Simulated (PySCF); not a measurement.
# One shape, several levels: H2O (water)

We compute a comparison of 6 runs (MP2/6-31G, CCSDT(Q)/6-31G, CCSDT/6-31G, QCISD(T)/6-31G, CCSD(T)/6-31G, FCI/6-31G) of H2O (water). 

Program for the calculation: PySCF 2.14.0.

8 further runs of the same task are left out: 8 set aside as unsound or not needed.

**What is known from experiment.**

The water molecule has been measured as vapour, isolated in solid neon, and enclosed singly in $\mathrm{C_{60}}$, where the cage alters its properties.

Infrared absorption of solid $\mathrm{H_2O@C_{60}}$ at 5 K puts the bending fundamental $\nu_2$ at $1569.2\ \mathrm{cm^{-1}}$ for ortho and $1571.0\ \mathrm{cm^{-1}}$ for para water, and the symmetric stretch $\nu_1$ at $3573.2$ and $3573.7\ \mathrm{cm^{-1}}$ respectively [2]. The antisymmetric stretch $\nu_3$, an average of two rovibrational lines, is $3659.6\ \mathrm{cm^{-1}}$ [2]. Combination bands lie at $5205.2$ ($\nu_2+\nu_3$), $6716.6$ ($2\nu_2+\nu_3$, 10 K) and $7065.8\ \mathrm{cm^{-1}}$ ($\nu_1+\nu_3$) [2]. The overtones $2\nu_2$, $3105.5\ \mathrm{cm^{-1}}$ at 10 K, and $2\nu_1$, $7027.0\ \mathrm{cm^{-1}}$, are estimates from para lines less their rotational energy [2]. Relative to free water, the cage lowers the bend and its overtone by 1.6% and the other frequencies by about 2.4% [2]. In solid neon at 6.5 K, a water band in the bending region appears at $1595.9\ \mathrm{cm^{-1}}$ [3]. Anharmonicity places the fundamentals of free water below its harmonic wavenumbers, by roughly $180\ \mathrm{cm^{-1}}$ for the stretches and $50\ \mathrm{cm^{-1}}$ for the bend, and the cage shift is additional.

The caged molecule also absorbs at $110\ \mathrm{cm^{-1}}$ through quantised motion of its centre of mass [2]. Fitted ground-state rotational constants, which absorb translation–rotation coupling, are $A=24.15\pm0.17$, $B=15.3\pm0.8$ and $C=8.48\pm0.07\ \mathrm{cm^{-1}}$ [2]. The dipole moment is $0.50\pm0.05$ D from infrared intensities, against $0.51\pm0.05$ D from earlier dielectric measurements [2]. Both are about a quarter of the free-molecule value, a reduction ascribed to the opposing dipole induced in the cage [2].

For $\mathrm{H_2{}^{17}O}$ vapour at 0.1–0.3 Pa, Lamb-dip spectroscopy gives $216698971.73\pm0.02$ MHz for the $1_{11}\leftarrow0_{00}$ line of the $(200)\leftarrow(000)$ overtone, with hyperfine structure removed [4]. This is a single rovibrational line, not the band origin. The $^{17}\mathrm{O}$ quadrupole coupling constants in the excited (200) state are $\chi_{aa}=-8.86\pm0.09$ and $\chi_{bb}=-1.86\pm0.14$ MHz, with $3\sigma$ uncertainties [4].

Electron impact gives an appearance energy of $12.6\pm0.5$ eV for $\mathrm{H_2O^+}$, measured on residual water from a copper carboxylate sample [5]. Emission from excited $\mathrm{H_2O^+}$ in high bending levels begins at $15.8\pm0.3$ eV, compared with an earlier $15.0\pm0.5$ eV [1]; these are not lowest ionisation energies.

Dissociation to $\mathrm{OH}(A\,^2\Sigma^+)$ has an emission threshold of $9.4\pm0.3$ eV, just above the thermochemical minimum, while an earlier measurement gave $9.0\pm0.3$ eV [1]. The two agree within their uncertainties. Balmer-$\alpha$ emission from the hydrogen fragment starts at $17.74\pm0.3$ eV, and emission from $\mathrm{OH^+}(A\,^3\Pi)$ at about $23.0\pm0.3$ eV [1]. The latter exceeds its thermochemical minimum by more than 1 eV, so it is better read as an onset of detectable emission than as a reaction energy.

Sources

[1] "Diagnostics of collisions between electrons and water molecules in near-ultraviolet and visible wavelengths" (2019, arXiv:1909.08878)
[2] "Infrared spectroscopy of endohedral water in C$_{60}$" (2021, arXiv:2102.06389)
[3] "Separate silicate and carbonaceous solids formed from mixed atomic and molecular species diffusing in neon ice" (2020, arXiv:2002.10728)
[4] "Hyperfine-Resolved Near-Infrared Spectra of H217O" (2021, doi:10.1021/acs.jpca.1c05681)
[5] "Electron interaction with copper(II) carboxylate compounds" (2018, doi:10.3762/bjnano.9.38)

This is context; the session makes no direct comparison.

**1. Starting point**

H2O: 3 atoms, total charge 0, spin state singlet. As SMILES, `O`. The O1–H3 distance was set to 1.439 Å, away from the relaxed value. At this shape a bond of the SMILES string is far longer than usual.

Bond lengths: O1–H2 0.960 Å. A long bond or contact: O1–H3 1.439 Å.

**2. The energy at MP2/6-31G (run 1)**

input.py

```python
from pyscf import gto, scf, mp

mol = gto.M(
    atom=[
    ('O', (-0.372153, 0.674621, -0.123549)),
    ('H', (0.397047, 1.022821, 0.332351)),
    ('H', (-0.163800, -0.748600, -0.174700)),
],
    basis='6-31g',
    max_memory=1860,
    verbose=4,
    charge=0,
)

calc0 = scf.RHF(mol)
calc0.conv_tol = 1e-10
calc0.kernel()
if not calc0.converged:
    calc0 = calc0.newton().run(calc0.mo_coeff, calc0.mo_occ)

pt = mp.MP2(calc0, frozen=1).run()
energy = pt.e_tot
print(f'total energy: {energy:.8f} hartree')
```

Started as:

```console
$ OMP_NUM_THREADS=1 python input.py
```

The log of the run:

```text
PySCF version 2.14.0

[... 57 lines left out ...]
converged SCF energy = -75.8874381972321
[... 1 line left out ...]
******** <class 'pyscf.mp.mp2.RMP2'> ********
nocc = 4, nmo = 12
frozen orbitals 1
E(RMP2) = -76.0367267682989  E_corr = -0.149288571066833
E(SCS-RMP2) = -76.0374839958014  E_corr = -0.150045798569324
E_corr(same-spin) = -0.0335774846663944
E_corr(oppo-spin) = -0.115711086400438
total energy: -76.03672677 hartree
```

Wall time 0.63 s (1 thread of Intel Xeon Platinum 8375C at 2.90GHz (Ice Lake), shared host); peak memory 0.12 GiB.

**3. A single-point energy at CCSDT(Q)/6-31G (run 2)**

input.py

```python
from pyscf import gto, scf, cc

mol = gto.M(
    atom='''
O       -0.372153       0.674621      -0.123549
H        0.397047       1.022821       0.332351
H       -0.163800      -0.748600      -0.174700
''',
    spin=0,
    charge=0,
    max_memory=1860,
    verbose=3,
    basis='6-31g',
)

hf = scf.RHF(mol)
hf.conv_tol = 1e-10
hf.kernel()
if not hf.converged:
    hf = hf.newton().run(hf.mo_coeff, hf.mo_occ)

mycc = cc.CCSDT(hf, frozen=1)
mycc.kernel()
e_bracket, e_q = mycc.ccsdt_q()
e_final = mycc.e_tot + e_q
print(f'total energy: {e_final:.8f} hartree')
```

Started as:

```console
$ OMP_NUM_THREADS=1 python input.py
```

The log of the run:

```text
converged SCF energy = -75.8874381972321
_make_eris_incore_RCCSDT

WARN: A large `blksize` is being used, which may cause large memory consumption
      for storing contraction intermediates. If memory is sufficient, consider using
      `pyscf.cc.rccsdt_highm.RCCSDT` instead.

WARN: A large `blksize_oovv` is being used, which may cause large memory consumption
      for storing contraction intermediates. If memory is sufficient, consider using
      `pyscf.cc.rccsdt_highm.RCCSDT` instead.

WARN: A large `blksize_oooo` is being used, which may cause large memory consumption
      for storing contraction intermediates. If memory is sufficient, consider using
      `pyscf.cc.rccsdt_highm.RCCSDT` instead.

RCCSDT converged
E(RCCSDT) = -76.0505286701312   E_corr = -0.1630904728991094
E_corr(same-spin) = -0.0246046926192765
E_corr(oppo-spin) = -0.138485780279833
_make_eris_incore_RCCSDT
total energy: -76.05132214 hartree
```

Wall time 0.81 s (1 thread of Intel Xeon Platinum 8375C at 2.90GHz (Ice Lake), shared host); peak memory 0.11 GiB.

Runs 3 to 5 aren't shown in full; the table further down has their settings and results.

**4. The energy at FCI/6-31G (run 6)**

job.py

```python
from pyscf import gto, scf, mcscf
from pyscf import fci

system = gto.M(
    atom='''
O       -0.372153       0.674621      -0.123549
H        0.397047       1.022821       0.332351
H       -0.163800      -0.748600      -0.174700
''',
    verbose=3,
    charge=0,
    max_memory=1860,
    basis='6-31g',
)

mf = scf.RHF(system)
mf.conv_tol = 1e-10
mf.kernel()
if not mf.converged:
    mf = mf.newton().run(mf.mo_coeff, mf.mo_occ)

cas = mcscf.CASCI(mf, mf.mo_coeff.shape[-1] - 1, (system.nelec[0] - 1, system.nelec[1] - 1))  # full CI above the frozen core
cas.fcisolver = fci.direct_spin0.FCI(system)  # even spin states alone
cas.kernel()
print('<S^2> = %.4f' % cas.fcisolver.spin_square(cas.ci, cas.ncas, cas.nelecas)[0])
energy = cas.e_tot
print('Final energy', energy)
```

Started as:

```console
$ OMP_NUM_THREADS=1 python job.py
```

The log of the run:

```text
converged SCF energy = -75.8874381972321
CASCI E = -76.0512759149943  E(CI) = -22.7395530055381  S^2 = 0.0000000
<S^2> = 0.0000
Final energy -76.0512759149943
```

Wall time 1.9 s (1 thread of Intel Xeon Platinum 8375C at 2.90GHz (Ice Lake), shared host); peak memory 0.17 GiB.

**5. All runs side by side**

| run | level | energy (Eh) | dipole moment (D) of the reference | HOMO energy (eV) | LUMO energy (eV) | wall time |
| --- | --- | --- | --- | --- | --- | --- |
| 1 | MP2/6-31G | -76.036727 | 2.59 | -13.55 | 2.55 | 0.63 s |
| 2 | CCSDT(Q)/6-31G | -76.051322 | 2.59 | -13.55 | 2.55 | 0.81 s |
| 3 | CCSDT/6-31G | -76.050529 | 2.59 | -13.55 | 2.55 | 0.81 s |
| 4 | QCISD(T)/6-31G | -76.050531 | 2.59 | -13.55 | 2.55 | 0.65 s |
| 5 | CCSD(T)/6-31G | -76.050434 | 2.59 | -13.55 | 2.55 | 0.6 s |
| 6 | FCI/6-31G | -76.051276 | 2.59 | -13.55 | 2.55 | 1.9 s |

**6. Results**

| quantity | value |
| --- | --- |
| run 6: total energy | -76.05128 Eh |
| run 6: dipole moment (Hartree–Fock density) | 2.59 D |
| run 6: HOMO energy (Hartree–Fock orbitals) | -13.55 eV |
| run 6: LUMO energy (Hartree–Fock orbitals) | 2.55 eV |
| run 6: HOMO–LUMO gap (Hartree–Fock orbitals) | 16.10 eV |
| run 6: correlation energy (1 core orbital frozen) | -163.8 mEh |

Against full CI in this basis: MP2 +14.5 mEh; CCSDT(Q) -0.0 mEh; CCSDT +0.7 mEh; QCISD(T) +0.7 mEh; CCSD(T) +0.8 mEh. All runs together took 5.4 s, the longest 1.9 s.
